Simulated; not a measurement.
**PH₄ (doublet): correlated methods under varied settings**

Aim: run PH₄ (doublet) at one geometry under a spread of methods and options, and see what each costs and gives.

Method: the settings change from run to run; program: unnamed code, Gaussian basis.

24 further runs of the same task are left out: 4 for a known fault of the program, 7 that didn't finish, 13 set aside as unsound or not needed.

### Step 1. The geometry

The geometry is a PBE0/def2-TZVPD stationary point (not a proven minimum) of the parent state, kept for this charge and spin.

5 atoms, charge 0, spin multiplicity 2.

Atoms are counted from 1 here; the program's logs count them from 0.

Bond lengths: P1–H2 1.511 Å, P1–H3 1.454 Å, P1–H4 1.454 Å, P1–H5 1.511 Å. Angles: H2–P1–H3 93.2°, H2–P1–H4 93.2°, H2–P1–H5 169.3°, H3–P1–H4 107.1°, H3–P1–H5 93.2°, H4–P1–H5 93.2°.

As a file:

```xyz
5

P     0.04162    0.00000    0.00000
H     0.18232    0.00000   -1.50474
H    -0.82184    1.16939    0.00000
H    -0.82184   -1.16939    0.00000
H     0.18232    0.00000    1.50474
```

### Step 2. CASCI(11,6)/STO-3G

Contents of in.yaml:

```yaml
crystal:
  periodic: [false, false, false]
  atoms:
    - {symbol: P, position_ang: [0.041622, 0.000000, 0.000000]}
    - {symbol: H, position_ang: [0.182325, 0.000000, -1.504740]}
    - {symbol: H, position_ang: [-0.821841, 1.169392, 0.000000]}
    - {symbol: H, position_ang: [-0.821841, -1.169392, 0.000000]}
    - {symbol: H, position_ang: [0.182325, 0.000000, 1.504740]}
basis:
  gaussian: {orbitals: STO-3G}
magnetization: {spin_polarized: false, initial_magnetization: 1}
correlation: {active_space: {window: {electrons: 11, orbitals: 6}, fixed_orbitals: true}}
accuracy: high
```

The run is started by

```console
dft run in.yaml --threads 1 --pin off --events-out ev --progress --plain --max-ram 2393MiB
```

The log of the run:

```text
Functional definition: HF
  name "HF"
  cite "Fock, Z. Phys. 61, 126 (1930) doi:10.1007/BF01340294"
  parent pbe
  exchange = exact_x
  correlation = 0
202 factors; integrals over basis functions are off by at most 1.0e-8 eV
mean field evaluation 1: about -9225.9182 eV, gradient 3.6e0 eV
mean field evaluation 2: about -9225.9650 eV, gradient 3.5e0 eV
mean field evaluation 4: about -9226.0291 eV, gradient 1.6e-1 eV
mean field evaluation 8: about -9226.0292 eV, gradient 5.4e-6 eV
mean field -9226.02924780 eV, -339.0503212294 hartree, gradient 7.7e-9 eV, S^2 0.750000; 0 other end points of the search recorded, 0 dependent functions left out
reference -9226.02924780 eV, -339.0503212294 hartree; 10, 9 occupied and 3, 4 virtual orbitals, 202 factors
state -9226.02924780 eV, -339.0503212294 hartree
Total energy: -9226.02924780 eV, -339.0503212294 hartree
```

Wall time 0.09 s (1 thread of Arm Neoverse V1, shared host).

From the report: 4 determinants; active occupations 2.00, 2.00, 2.00, 2.00, 2.00, 1.00. With so small a space the active step adds no correlation: the energy is the mean field's.

### Step 3. HF/6-31G*

Edit in.yaml of step 2 so:

```diff
@@ -9,5 +9,5 @@
 basis:
-  gaussian: {orbitals: STO-3G}
-magnetization: {spin_polarized: false, initial_magnetization: 1}
-correlation: {active_space: {window: {electrons: 11, orbitals: 6}, fixed_orbitals: true}}
-accuracy: high
+  gaussian: {orbitals: "6-31G*"}
+magnetization: {spin_polarized: true, initial_magnetization: 1}
+hamiltonian: {xc: hf}
+output: {orbitals: {seedname: orbitals}}
```

The command is unchanged.

The log of the run:

```text
Functional definition: HF
  name "HF"
  cite "Fock, Z. Phys. 61, 126 (1930) doi:10.1007/BF01340294"
  parent pbe
  exchange = exact_x
  correlation = 0
293 factors; integrals over basis functions are off by at most 9.5e-4 eV
mean field evaluation 1: about -9330.9656 eV, gradient 7.4e0 eV
mean field evaluation 2: about -9330.9948 eV, gradient 7.4e0 eV
mean field evaluation 4: about -9331.6619 eV, gradient 7.4e-1 eV
mean field evaluation 8: about -9331.6736 eV, gradient 2.6e-3 eV
mean field -9331.67357403 eV, -342.9326786102 hartree, gradient 1.9e-5 eV, S^2 0.776795; 0 other end points of the search recorded, 0 dependent functions left out
reference -9331.67357403 eV, -342.9326786102 hartree; 10, 9 occupied and 17, 18 virtual orbitals, 293 factors
Total energy: -9331.67357403 eV, -342.9326786102 hartree
```

It took 0.12 s on 1 thread of Arm Neoverse V1, shared host.

From the report: ⟨S²⟩ of the determinant 0.777 (pure doublet: 0.75).

### Step 4. BCCD(T) on UHF/cc-pVDZ

Edit in.yaml of step 3 so:

```diff
@@ -9,5 +9,5 @@
 basis:
-  gaussian: {orbitals: "6-31G*"}
+  gaussian: {orbitals: cc-pVDZ, point_charges: [{charge: -1.00, position_ang: [3.398, -0.208, -0.842]}]}
 magnetization: {spin_polarized: true, initial_magnetization: 1}
-hamiltonian: {xc: hf}
-output: {orbitals: {seedname: orbitals}}
+correlation: {method: bccd_t, electrons: valence, diis_vectors: 12}
+output: {forces: true}
```

The command is unchanged.

The log of the run:

```text
Functional definition: HF
  name "HF"
  cite "Fock, Z. Phys. 61, 126 (1930) doi:10.1007/BF01340294"
  parent pbe
  exchange = exact_x
  correlation = 0
364 factors; integrals over basis functions are off by at most 1.2e-3 eV
mean field evaluation 1: about -9331.6530 eV, gradient 7.6e0 eV
mean field evaluation 2: about -9331.6765 eV, gradient 7.7e0 eV
mean field evaluation 4: about -9332.4146 eV, gradient 8.0e-1 eV
mean field evaluation 8: about -9332.4288 eV, gradient 5.8e-4 eV
mean field evaluation 16: about -9332.3890 eV, gradient 7.9e-1 eV
mean field -9332.42877567 eV, -342.9604317586 hartree, gradient 1.4e-6 eV, S^2 0.778288; 0 other end points of the search recorded, 0 dependent functions left out
5 core orbitals not correlated: weight in the atoms' cores, before any rotation towards them, 1.000 or more for the frozen orbitals, at most 0.000 for the correlated occupied ones
reference -9332.42877567 eV, -342.9604317586 hartree; 5, 4 occupied and 28, 29 virtual orbitals, 364 factors
second order -3.87221998 eV of doubles, -0.00000000 eV of singles
cycle   1  -4.53283922 eV  change   -6.6e-1 eV  update   6.0e-2
cycle   2  -4.76534425 eV  change   -2.3e-1 eV  update   2.4e-2
cycle   3  -4.77846770 eV  change   -1.3e-2 eV  update   8.2e-3
cycle   4  -4.77510753 eV  change    3.4e-3 eV  update   3.3e-3
cycle   5  -4.77475656 eV  change    3.5e-4 eV  update   1.4e-3
cycle   6  -4.77464256 eV  change    1.1e-4 eV  update   5.0e-4
cycle   7  -4.77485624 eV  change   -2.1e-4 eV  update   2.1e-4
cycle   8  -4.77475224 eV  change    1.0e-4 eV  update   8.3e-5
cycle   9  -4.77472167 eV  change    3.1e-5 eV  update   3.4e-5
cycle  10  -4.77473515 eV  change   -1.3e-5 eV  update   1.2e-5
cycle  11  -4.77472931 eV  change    5.8e-6 eV  update   3.2e-6
cycle  12  -4.77472999 eV  change   -6.8e-7 eV  update   1.0e-6
perturbative correction -0.11504521 eV, -0.0042278334 hartree
the calculation of the forces begins
Total energy: -9337.31855087 eV, -343.1401276827 hartree
Atom 0 at     0.041622     0.000000     0.000000 Å, force     0.338408     0.002304    -0.536509 eV/Å
Atom 1 at     0.182325     0.000000    -1.504740 Å, force    -0.082746    -0.001498    -0.124469 eV/Å
Atom 2 at    -0.821841     1.169392     0.000000 Å, force    -0.028906    -0.680648     0.072482 eV/Å
Atom 3 at    -0.821841    -1.169392     0.000000 Å, force     0.002597     0.685420     0.066586 eV/Å
Atom 4 at     0.182325     0.000000     1.504740 Å, force    -0.137269    -0.001668     0.503362 eV/Å
Dipole moment:     0.110378    -0.014657    -0.090387 e Å
```

Run time: 2 s. Hardware: 1 thread of Arm Neoverse V1, shared host.

From the report: ⟨S²⟩ of the determinant 0.778 (pure doublet: 0.75); correlation -4.8898 eV; largest double amplitude 0.05.

### Step 5. CCSDT on UHF/cc-pVDZ

Edit in.yaml of step 4 so:

```diff
@@ -9,5 +9,5 @@
 basis:
-  gaussian: {orbitals: cc-pVDZ, point_charges: [{charge: -1.00, position_ang: [3.398, -0.208, -0.842]}]}
+  gaussian: {orbitals: cc-pVDZ}
 magnetization: {spin_polarized: true, initial_magnetization: 1}
-correlation: {method: bccd_t, electrons: valence, diis_vectors: 12}
-output: {forces: true}
+correlation: {method: ccsdt, electrons: valence}
+accuracy: high
```

Launched as before.

The log of the run:

```text
Functional definition: HF
  name "HF"
  cite "Fock, Z. Phys. 61, 126 (1930) doi:10.1007/BF01340294"
  parent pbe
  exchange = exact_x
  correlation = 0
863 factors; integrals over basis functions are off by at most 3.5e-9 eV
mean field evaluation 1: about -9331.6152 eV, gradient 7.7e0 eV
mean field evaluation 2: about -9331.6368 eV, gradient 7.7e0 eV
mean field evaluation 4: about -9332.3833 eV, gradient 7.5e-1 eV
mean field evaluation 8: about -9332.3954 eV, gradient 2.5e-3 eV
mean field evaluation 16: about -9332.2546 eV, gradient 2.7e0 eV
mean field -9332.39544723 eV, -342.9592069607 hartree, gradient 1.5e-8 eV, S^2 0.777973; 0 other end points of the search recorded, 0 dependent functions left out
5 core orbitals not correlated: weight in the atoms' cores, before any rotation towards them, 1.000 or more for the frozen orbitals, at most 0.000 for the correlated occupied ones
reference -9332.39544723 eV, -342.9592069607 hartree; 5, 4 occupied and 28, 29 virtual orbitals, 863 factors
second order -3.88867653 eV of doubles, -0.00000000 eV of singles
cycle   1  -4.52987469 eV  change   -6.4e-1 eV  update   6.5e-2
cycle   2  -4.87848800 eV  change   -3.5e-1 eV  update   2.8e-2
cycle   3  -4.91618236 eV  change   -3.8e-2 eV  update   1.0e-2
cycle   4  -4.91815479 eV  change   -2.0e-3 eV  update   4.6e-3
cycle   5  -4.91815382 eV  change    9.7e-7 eV  update   1.6e-3
cycle   6  -4.91770555 eV  change    4.5e-4 eV  update   6.7e-4
cycle   7  -4.91804810 eV  change   -3.4e-4 eV  update   2.9e-4
cycle   8  -4.91812520 eV  change   -7.7e-5 eV  update   1.1e-4
cycle   9  -4.91804592 eV  change    7.9e-5 eV  update   4.8e-5
cycle  10  -4.91804854 eV  change   -2.6e-6 eV  update   1.9e-5
cycle  11  -4.91806113 eV  change   -1.3e-5 eV  update   8.0e-6
cycle  12  -4.91806164 eV  change   -5.2e-7 eV  update   2.9e-6
cycle  13  -4.91805974 eV  change    1.9e-6 eV  update   1.3e-6
cycle  14  -4.91805793 eV  change    1.8e-6 eV  update   4.6e-7
cycle  15  -4.91805766 eV  change    2.7e-7 eV  update   1.7e-7
cycle  16  -4.91805772 eV  change   -5.5e-8 eV  update   8.5e-8
cycle  17  -4.91805777 eV  change   -5.1e-8 eV  update   4.4e-8
cycle  18  -4.91805776 eV  change    2.3e-9 eV  update   2.7e-8
cycle  19  -4.91805776 eV  change    2.3e-9 eV  update   1.8e-8
cycle  20  -4.91805776 eV  change   -2.1e-9 eV  update   2.2e-8
cycle  21  -4.91805777 eV  change   -1.8e-9 eV  update   8.3e-9
cycle  22  -4.91805777 eV  change   -1.2e-9 eV  update   3.2e-9
cycle  23  -4.91805777 eV  change   4.5e-10 eV  update   1.1e-9
cycle  24  -4.91805777 eV  change  -7.0e-11 eV  update  4.5e-10
Total energy: -9337.31350499 eV, -343.1399422501 hartree
```

Run time: 6.5 s. Hardware: 1 thread of Arm Neoverse V1, shared host.

From the report: ⟨S²⟩ of the determinant 0.778 (pure doublet: 0.75); correlation -4.9181 eV; T1 0.014; largest double amplitude 0.06.

### Step 6. CASCI(1,7)/6-31G*

Edit in.yaml of step 5 so:

```diff
@@ -9,5 +9,6 @@
 basis:
-  gaussian: {orbitals: cc-pVDZ}
-magnetization: {spin_polarized: true, initial_magnetization: 1}
-correlation: {method: ccsdt, electrons: valence}
-accuracy: high
+  gaussian: {orbitals: "6-31G*"}
+magnetization: {spin_polarized: false, initial_magnetization: 1}
+correlation: {active_space: {window: {electrons: 1, orbitals: 7}, fixed_orbitals: true}}
+scf: {lower_state_search: light}
+output: {forces: true}
```

The command is unchanged.

The log of the run:

```text
Functional definition: HF
  name "HF"
  cite "Fock, Z. Phys. 61, 126 (1930) doi:10.1007/BF01340294"
  parent pbe
  exchange = exact_x
  correlation = 0
293 factors; integrals over basis functions are off by at most 9.5e-4 eV
mean field evaluation 1: about -9330.9617 eV, gradient 8.9e0 eV
mean field evaluation 2: about -9330.9909 eV, gradient 9.0e0 eV
mean field evaluation 4: about -9331.4979 eV, gradient 5.4e-1 eV
mean field evaluation 8: about -9331.5023 eV, gradient 1.8e-1 eV
mean field -9331.50304820 eV, -342.9264119013 hartree, gradient 4.2e-6 eV, S^2 0.750000; 0 other end points of the search recorded, 0 dependent functions left out
reference -9331.50304820 eV, -342.9264119013 hartree; 10, 9 occupied and 17, 18 virtual orbitals, 293 factors
state -9331.50304820 eV, -342.9264119013 hartree
the calculation of the forces begins
Total energy: -9331.50304820 eV, -342.9264119013 hartree
Atom 0 at     0.041622     0.000000     0.000000 Å, force    -1.228616     0.000000    -0.000000 eV/Å
Atom 1 at     0.182325     0.000000    -1.504740 Å, force     0.001045     0.000000     0.413241 eV/Å
Atom 2 at    -0.821841     1.169392     0.000000 Å, force     0.613263    -1.222215     0.000000 eV/Å
Atom 3 at    -0.821841    -1.169392     0.000000 Å, force     0.613263     1.222215     0.000000 eV/Å
Atom 4 at     0.182325     0.000000     1.504740 Å, force     0.001045     0.000000    -0.413241 eV/Å
Dipole moment:    -0.099865     0.000000     0.000000 e Å
```

It took 0.21 s on 1 thread of Arm Neoverse V1, shared host.

From the report: 3 determinants; active occupations 1.00, 0.00, 0.00, 0.00, 0.00, 0.00, 0.00. With so small a space the active step adds no correlation: the energy is the mean field's.

(Continued in part 2 of 2.)
